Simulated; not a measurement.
# Property card for CdIn2Te4

CdIn$_{2}$Te$_{4}$:
```yaml
crystal:
  lattice:
    - [-3.20384, 3.20384, 6.35001]
    - [3.20384, -3.20384, 6.35001]
    - [3.20384, 3.20384, -6.35001]
  atoms:
    - { symbol: Cd, position: [0.00000, 0.00000, 0.00000] }
    - { symbol: In, position: [0.50000, 0.50000, 0.00000] }
    - { symbol: In, position: [0.75000, 0.25000, 0.50000] }
    - { symbol: Te, position: [0.36676, 0.41082, 0.50414] }
    - { symbol: Te, position: [0.58918, 0.09332, 0.95594] }
    - { symbol: Te, position: [0.90668, 0.86262, 0.49586] }
    - { symbol: Te, position: [0.13738, 0.63324, 0.04406] }
```

Space group I-4 (No. 82); conventional cell a = b = 6.408 Å, c = 12.700 Å, α = β = γ = 90.00°.

Method: the unnamed program at the PBE level (PAW). Structure relaxed to zero pressure with the same functional. Other levels are named where they apply.

### Cell and energy

| Quantity | Result |
|---|---|
| Volume per atom | 37.25 Å³ |
| Density | 5.43 g/cm³ |
| Formation energy from the elements (no fitted shifts) | -384 meV/atom |

### Electronic structure

| Property | Result |
|---|---|
| Band gap | 0.84 eV (direct) |
| Valence-band maximum | at Γ |
| Conduction-band minimum | at Γ |
| Electron effective mass | 0.089, 0.089, 0.12 mₑ (principal values) |
| Hole effective mass, band 1 of 2 at the edge | 0.61 along x, 0.57 along z (mₑ) |
| Hole effective mass, band 2 of 2 at the edge | 0.090 along x, 0.57 along z (mₑ) |

### Mechanics

| Item | Value |
|---|---|
| Bulk modulus (Birch–Murnaghan fit) | 20.8 GPa |
| Pressure derivative B′ | 5.5 |

Measured values beside these (the calculation is for a static lattice, so differences also hold thermal and zero-point effects unless the basis says static lattice):

| quantity | measured | PBE | basis and source |
|---|---|---|---|
| gap (eV) | 1.26 | 0.84 (no spin–orbit coupling) | temperature not stated; as given in Sangtae Kim, Miso Lee, Changho Hong et al., Scientific Data (2020), doi:10.1038/s41597-020-00723-8 |

The workflow started from an entry of the Crystallography Open Database (COD). Its standing as an ambient phase is unchecked. The cell was relaxed with PBE under the symmetry of its start; its stability against distortions is not shown here. The references are the lowest solids computed at this level, not always the standard phases. Spin–orbit coupling is left out wherever it is not named.

Potentials: the later of the program's two PAW sets.
